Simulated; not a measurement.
# AlN− (doublet): trial inputs and their diagnosis

3 inputs are run for AlN− (doublet) as typed; the log has to tell whether the result can be used and what must change.

Computed with an electronic-structure code, Gaussian basis. Level: the settings change from run to run.

17 further runs of the same task are left out: 7 that didn't finish, 10 set aside as unsound or not needed.

**1. The geometry**

The geometry is a PBE0/def2-TZVPD stationary point (not a proven minimum) of the parent state, kept for this charge and spin.

2 atoms, charge -1, spin multiplicity 2.

Atoms are counted from 1 here; the program's logs count them from 0.

Bond lengths: Al1–N2 1.852 Å.

**2. Input 1**

Contents of in.yaml:

```yaml
crystal:
  periodic: [false, false, false]
  atoms:
    - {symbol: Al, position_ang: [0.000000, 0.000000, 0.000000]}
    - {symbol: N, position_ang: [0.000000, 0.000000, 1.852000]}
basis:
  gaussian: {orbitals: def2-SVP}
total_charge: -1
magnetization: {spin_polarized: false, initial_magnetization: 1}
correlation: {active_space: {window: {electrons: 5, orbitals: 3}, fixed_orbitals: true, states: [{multiplicity: 2, weights: [1, 1, 1, 1]}], root: 2}}
```

Run with:

```console
$ dft run in.yaml --threads 1 --pin off --events-out ev --progress --plain --max-ram 2393MiB
```

Log:

```text
Functional definition: HF
  name "HF"
  cite "Fock, Z. Phys. 61, 126 (1930) doi:10.1007/BF01340294"
  parent pbe
  exchange = exact_x
  correlation = 0
514 factors; integrals over basis functions are off by at most 1.5e-7 eV
mean field evaluation 1: about -8056.5765 eV, gradient 9.3e0 eV
mean field evaluation 2: about -8056.5801 eV, gradient 9.3e0 eV
mean field evaluation 4: about -8057.4859 eV, gradient 4.3e0 eV
mean field evaluation 8: about -8057.6463 eV, gradient 1.7e-1 eV
mean field evaluation 16: about -8057.9488 eV, gradient 1.3e0 eV
mean field evaluation 32: about -8057.6464 eV, gradient 3.1e-2 eV
mean field evaluation 64: about -8053.7178 eV, gradient 2.4e1 eV
mean field evaluation 96: about -8057.6473 eV, gradient 1.0e-1 eV
mean field evaluation 128: about -8058.2438 eV, gradient 9.4e-1 eV
mean field evaluation 160: about -8050.0092 eV, gradient 7.8e0 eV
mean field -8058.24830148 eV, -296.1351630025 hartree, gradient 1.7e-6 eV, S^2 0.750000; 15 other end points of the search recorded, 0 dependent functions left out
reference -8058.24830148 eV, -296.1351630025 hartree; 11, 10 occupied and 21, 22 virtual orbitals, 514 factors
Error: 4 states are sought, and the space of determinants holds 3 states of this symmetry and spin
```

Run time: 0.69 s. Hardware: 1 thread of Arm Neoverse V2, shared host.

What is wrong: The run stopped with an error. It says: «4 states are sought, and the space of determinants holds 3 states of this symmetry and spin». Cure: ask for fewer states or enlarge the space.

**3. Input 2**

Contents of in.yaml:

```yaml
crystal:
  periodic: [false, false, false]
  atoms:
    - {symbol: Al, position_ang: [0.000000, 0.000000, 0.000000]}
    - {symbol: N, position_ang: [0.000000, 0.000000, 1.852000]}
basis:
  gaussian: {orbitals: cc-pVDZ}
total_charge: -1
magnetization: {spin_polarized: false, initial_magnetization: 7}
correlation: {method: ccsd_t, electrons: outside_noble_gas}
accuracy: high
```

Launched as before.

Log, shortened:

```text
Functional definition: HF
  name "HF"
  cite "Fock, Z. Phys. 61, 126 (1930) doi:10.1007/BF01340294"
  parent pbe
[...]
620 factors; integrals over basis functions are off by at most 2.5e-9 eV
[...]
mean field -8055.54789758 eV, -296.0359249894 hartree, gradient 4.9e-8 eV, S^2 15.750000; 0 other end points of the search recorded, 0 dependent functions left out
6 core orbitals not correlated: weight in the atoms' cores, before any rotation towards them, 1.000 or more for the frozen orbitals, at most 0.000 for the correlated occupied ones
reference -8055.54789758 eV, -296.0359249894 hartree; 8, 1 occupied and 18, 25 virtual orbitals, 620 factors
second order -2.48745552 eV of doubles, -0.05850573 eV of singles
cycle   1  -2.99705876 eV  change   -4.5e-1 eV  update   4.5e-2
[...]
cycle  17  -3.13885649 eV  change  -8.4e-10 eV  update  5.8e-10
perturbative correction -0.03948392 eV, -0.0014510072 hartree
Total energy: -8058.72623799 eV, -296.1527268452 hartree
```

Run time: 0.63 s. Hardware: 1 thread of Arm Neoverse V2, shared host.

What is wrong: The run converged, which proves nothing about the input. Far too many unpaired electrons are asked for. Its energy belongs to the state of multiplicity 8, not to the doublet that was meant. Fix: set initial_magnetization to that of the wanted state.

**4. Input 3**

Contents of in.yaml:

```yaml
crystal:
  periodic: [false, false, false]
  atoms:
    - {symbol: Al, position_ang: [0.000000, 0.000000, 0.000000]}
    - {symbol: N, position_ang: [0.000000, 0.000000, 1.852000]}
basis:
  gaussian: {orbitals: "6-31++G**"}
total_charge: -1
magnetization: {spin_polarized: false, initial_magnetization: 1}
correlation: {method: sc_nevpt2, electrons: valence, active_space: {window: {electrons: 3, orbitals: 3}, states: [{multiplicity: 2, weights: [1, 1]}], root: 2}}
```

Same command.

Log:

```text
Error: the active space averages no state 2, counted from zero
```

Run time: 0.03 s. Hardware: 1 thread of Arm Neoverse V2, shared host.

**Diagnosis.** The run was refused. The root asked for lies beyond the states averaged. Fix: average more states or name a lower root.

**5. How the runs ended**

| input | level | ended | cause | time |
| --- | --- | --- | --- | --- |
| 1 | CASCI(5,3)/def2-SVP | stopped by an error | 4 states are sought, and the space of determinants holds 3 states of this symmetry and spin | 0.69 s |
| 2 | CCSD(T) on ROHF/cc-pVDZ | converged | far too many unpaired electrons are asked for | 0.63 s |
| 3 | NEVPT2(3,3)/6-31++G** | refused | the root asked for lies beyond the states averaged | 0.03 s |

1 stopped by an error, 1 converged, 1 refused. The input that converges on a wrong geometry or spin is the dangerous one: no error points at it, so geometry and ⟨S²⟩ have to be checked.
